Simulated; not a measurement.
According to the unnamed program at the PBE level (PAW), PtSe2 in the CdI2 type structure (P-3m1) relaxes to a = 3.752 Å, c = 6.483 Å. Pt has 6 nearest neighbours from 2.53 Å (octahedral); Se has 3 nearest neighbours from 2.53 Å (trigonal pyramidal). Against the elements it lies at -0.40 eV/atom, with no fitted shifts.

It is gapped at this level: 0.81 eV (indirect). Electrons at the band edge weigh 0.19, 0.37, 0.47 mₑ (principal values). The hole mass is 0.55, 0.89, 4.3 mₑ (principal values).

An equation-of-state fit gives a bulk modulus of 1.5 GPa.

Measured, for comparison: gap (eV) 0.00 [semimetal, ARPES; temperature not stated; as given in Two-dimensional noble-metal chalcogenides and phosphochalcogenides, Angew. Chem. Int. Ed. (2020), anie201914886, PMC7463173] against 0.81 (no spin–orbit coupling); a (Å) 3.727 [temperature not stated; as given in Torbjörn Björkman, The Journal of Chemical Physics (2014), arXiv:1406.2436] against 3.752; c (Å) 5.074 [temperature not stated; as given in Torbjörn Björkman, The Journal of Chemical Physics (2014), arXiv:1406.2436] against 6.483 (so far off that another phase or state, or a fault of the measured value, is possible). The calculation is for a static lattice.

The cell was relaxed with PBE under the symmetry of its start. No spin polarisation was allowed. The volume lies over 15 % above that of the usual cell of this phase: another minimum, or an error of the functional. A crystal of weakly bound layers computed without a dispersion correction: the cell and the soft elastic constants depend strongly on that. The references are the lowest solids computed at this level, not always the standard phases. Spin–orbit coupling is left out wherever it is not named.

Potentials: the later of the program's two PAW sets.
